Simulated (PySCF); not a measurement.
# CNO (nco radical): RPA@PBE/STO-3G

Aim: the energy change on altering one bond length of CNO (nco radical) at RPA@PBE/STO-3G, from 2 runs. The job is set up through a Python script.

The results are computed with PySCF 2.14.0.

**The experiment to reproduce.**

From NIST CCCBDB, for the gas: dipole moment 0.64 D.

How close the calculation comes is told at the end.

**1. The structure to begin with**

CNO: 3 atoms, total charge 0, spin state doublet. As SMILES, `[N]=C=O`. Geometry: relaxed at PBE0-D4/def2-TZVP.

Bond lengths: N1–C2 1.222 Å, C2–O3 1.171 Å. Angles: N1–C2–O3 180.0°.

**2. A single-point energy at RPA@PBE/STO-3G**

run.py reads:

```python
# [N]=C=O
from pyscf import gto, dft
from pyscf.gw.urpa import URPA

system = gto.Mole()
system.atom = '''
N      1.829633     0.799543     1.094529
C     -0.026078    -0.011338    -0.015685
O     -1.803555    -0.788205    -1.079034
'''
system.spin = 1
system.verbose = 3
system.max_memory = 1860
system.basis = 'sto-3g'
system.charge = 0
system.unit = 'bohr'
system.build()

mf = dft.UKS(system, xc='pbe')
mf.grids.level = 5
mf.conv_tol = 1e-10
mf.kernel()
if not mf.converged:
    mf = mf.newton().run(mf.mo_coeff, mf.mo_occ)

rpa = URPA(mf, frozen=3)
rpa.kernel()
e_exx = mf.to_hf().energy_tot(mf.make_rdm1())
e_final = e_exx + rpa.e_corr
print('Final energy', e_final)
```

The run is started by

```bash
$ OMP_NUM_THREADS=1 python run.py
```

Output:

```text
converged SCF energy = -165.567987055812  <S^2> = 0.75678245  2S+1 = 2.006771
E(URPA) = -165.183155003718  E_corr = -0.298447847748791  E_hf = -164.88470715597
Final energy -165.17792388297264
```

Wall time 2.9 s (1 thread of Intel Xeon Platinum 8488C (Sapphire Rapids), shared host); peak memory 0.18 GiB.

**3. The distorted shape, same level**

input.py reads:

```python
from pyscf import gto, dft
from pyscf.gw.urpa import URPA

mol = gto.M(
    atom='''
N        1.753770       0.766367       1.049182
C       -0.013800      -0.006000      -0.008300
O       -0.954400      -0.417100      -0.571000
''',
    max_memory=1860,
    basis='sto-3g',
    spin=1,
    verbose=4,
)

mf = dft.UKS(mol)
mf.xc = 'pbe'
mf.conv_tol = 1e-10
mf.grids.level = 5
mf.kernel()
if not mf.converged:
    mf = mf.newton().run(mf.mo_coeff, mf.mo_occ)

rpa = URPA(mf, frozen=3)
rpa.kernel()
e_exx = mf.to_hf().energy_tot(mf.make_rdm1())
e_tot = e_exx + rpa.e_corr
print('E(%s) = %.9f' % ('PBE', e_tot))
```

The run is started by

```bash
$ OMP_NUM_THREADS=1 python input.py
```

Output:

```text
PySCF version 2.14.0

[INPUT] num. atoms = 3
[INPUT] num. electrons = 21
[INPUT] charge = 0
[INPUT] spin (= nelec alpha-beta = 2S) = 1
[INPUT] symmetry False subgroup None
[INPUT] Mole.unit = angstrom
[INPUT] Symbol           X                Y                Z      unit          X                Y                Z       unit  Magmom
[INPUT]  1 N      1.753770000000   0.766367000000   1.049182000000 AA    3.314144985478   1.448223740905   1.982666634823 Bohr   0.0
[INPUT]  2 C     -0.013800000000  -0.006000000000  -0.008300000000 AA   -0.026078220519  -0.011338356747  -0.015684726834 Bohr   0.0
[INPUT]  3 O     -0.954400000000  -0.417100000000  -0.571000000000 AA   -1.803554613285  -0.788204766556  -1.079033617127 Bohr   0.0

nuclear repulsion = 40.5939722265078
number of shells = 9
number of NR pGTOs = 45
number of NR cGTOs = 15
basis = sto-3g
ecp = {}

******** <class 'pyscf.dft.uks.UKS'> ********
method = UKS
initial guess = minao
damping factor = 0
level_shift factor = 0
DIIS = <class 'pyscf.scf.diis.CDIIS'>
diis_start_cycle = 1
diis_space = 8
diis_damp = 0
SCF conv_tol = 1e-10
SCF conv_tol_grad = None
SCF max_cycles = 50
direct_scf = True
direct_scf_tol = 1e-13
number electrons alpha = 11  beta = 10
XC library pyscf.dft.libxc version 7.0.0
    S. Lehtola, C. Steigemann, M. J.T. Oliveira, and M. A.L. Marques.,  SoftwareX 7, 1–5 (2018)
XC functionals = pbe
    J. P. Perdew, K. Burke, and M. Ernzerhof.,  Phys. Rev. Lett. 77, 3865 (1996)
    J. P. Perdew, K. Burke, and M. Ernzerhof.,  Phys. Rev. Lett. 78, 1396 (1997)
    J. P. Perdew, K. Burke, and M. Ernzerhof.,  Phys. Rev. Lett. 77, 3865 (1996)
    J. P. Perdew, K. Burke, and M. Ernzerhof.,  Phys. Rev. Lett. 78, 1396 (1997)
radial grids:
    Treutler-Ahlrichs [JCP 102, 346 (1995); DOI:10.1063/1.469408] (M4) radial grids

becke partition: Becke, JCP 88, 2547 (1988); DOI:10.1063/1.454033
pruning grids: <function nwchem_prune>
grids dens level: 5
symmetrized grids: False
atomic radii adjust function: <function treutler_atomic_radii_adjust>
small_rho_cutoff = 0
Set gradient conv threshold to 1e-05
tot grids = 128072
init E= -165.529661385627
[... the frontier-level lines of each cycle are left out ...]


cycle= 1 E= -165.275091398948  delta_E= 0.255  |g|= 0.406  |ddm|= 1.92



cycle= 2 E= -161.86903911521  delta_E= 3.41  |g|= 1.09  |ddm|= 2.87



cycle= 3 E= -161.717270493752  delta_E= 0.152  |g|= 1.95  |ddm|= 3.51
cycle= 4 E= -165.023338256881  delta_E= -3.31  |g|= 0.601  |ddm|= 1.67
cycle= 5 E= -165.078498906919  delta_E= -0.0552  |g|= 0.538  |ddm|= 0.0953
cycle= 6 E= -165.167643191743  delta_E= -0.0891  |g|= 0.497  |ddm|= 0.274



cycle= 7 E= -165.365339417766  delta_E= -0.198  |g|= 0.148  |ddm|= 0.521
cycle= 8 E= -165.37824456028  delta_E= -0.0129  |g|= 0.108  |ddm|= 0.116
cycle= 9 E= -165.411335500779  delta_E= -0.0331  |g|= 0.0619  |ddm|= 0.927
cycle= 10 E= -165.419811093683  delta_E= -0.00848  |g|= 0.0285  |ddm|= 0.401
cycle= 11 E= -165.421247564091  delta_E= -0.00144  |g|= 0.00782  |ddm|= 0.115
cycle= 12 E= -165.421452974961  delta_E= -0.000205  |g|= 0.00172  |ddm|= 0.0625
cycle= 13 E= -165.42146683288  delta_E= -1.39e-05  |g|= 0.00141  |ddm|= 0.0165
cycle= 14 E= -165.421474225776  delta_E= -7.39e-06  |g|= 0.000474  |ddm|= 0.00891
cycle= 15 E= -165.421479873936  delta_E= -5.65e-06  |g|= 0.000357  |ddm|= 0.0119
cycle= 16 E= -165.421485168517  delta_E= -5.29e-06  |g|= 7.9e-05  |ddm|= 0.0231
cycle= 17 E= -165.42148531809  delta_E= -1.5e-07  |g|= 2.52e-05  |ddm|= 0.00415
cycle= 18 E= -165.421485320002  delta_E= -1.91e-09  |g|= 8.11e-06  |ddm|= 0.000365
cycle= 19 E= -165.421485320212  delta_E= -2.1e-10  |g|= 2.55e-06  |ddm|= 8.94e-05
cycle= 20 E= -165.421485320276  delta_E= -6.36e-11  |g|= 1.58e-06  |ddm|= 3.16e-05
Extra cycle  E= -165.421485320324  delta_E= -4.82e-11  |g|= 1.71e-06  |ddm|= 2.51e-05
converged SCF energy = -165.421485320324  <S^2> = 1.6348581  2S+1 = 2.7458027

******** <class 'pyscf.gw.urpa.URPA'> ********
nocc = (np.int64(8), np.int64(7)), nmo = (12, 12)
frozen orbitals 3
mem_avail = 1722.65  mem_blk = 0.00  auxlen = 144

******** <class 'pyscf.df.df.DF'> ********
auxbasis = auxmol.basis = {'C': 'def2-svp-ri', 'O': 'def2-svp-ri', 'N': 'def2-svp-ri'}
Lowest orbital energy difference: ( 8.5113e-02,  6.0859e-02)
E(URPA) = -165.078134945372  E_corr = -0.272165207561644  E_hf = -164.805969737811
E(PBE) = -165.072661416
```

Wall time 5.1 s (1 thread of Intel Xeon Platinum 8488C (Sapphire Rapids), shared host); peak memory 0.18 GiB.

**4. Outcome**

At RPA@PBE/STO-3G, 3 core orbitals frozen:

```
                                                                    quantity          value
                                                   first shape: total energy  -165.17792 Eh
                          first shape: dipole moment (PBE Kohn–Sham density)         1.09 D
    first shape: HOMO energy (PBE Kohn–Sham orbitals) (highest over α and β)       -4.55 eV
     first shape: LUMO energy (PBE Kohn–Sham orbitals) (lowest over α and β)       -4.23 eV
                               first shape: RPA correlation energy (valence)     -298.4 mEh
                                                           first shape: ⟨S²⟩          0.757
                                               distorted shape: total energy  -165.07266 Eh
                      distorted shape: dipole moment (PBE Kohn–Sham density)         1.18 D
distorted shape: HOMO energy (PBE Kohn–Sham orbitals) (highest over α and β)       -1.62 eV
 distorted shape: LUMO energy (PBE Kohn–Sham orbitals) (lowest over α and β)        0.02 eV
                           distorted shape: RPA correlation energy (valence)     -272.2 mEh
                                                       distorted shape: ⟨S²⟩          1.635
           energy change with the N1–C2 bond stretched from 1.222 to 2.200 Å       2.864 eV
```

In words: With the N1–C2 bond stretched from 1.222 to 2.200 Å the energy rises by 2.86 eV (276 kJ/mol). The first shape isn't relaxed at this level, so the change isn't measured from a minimum. Mulliken charges (first shape) of the mean-field density run from -0.14 on N1 to +0.21 on C2. Experiment gives 0.64 D for the dipole moment (NIST CCCBDB), so the computed value is 0.45 D (70 %) too high. ⟨S²⟩ (distorted shape) is 1.63 where a pure doublet has 0.75: the reference is spin-contaminated.
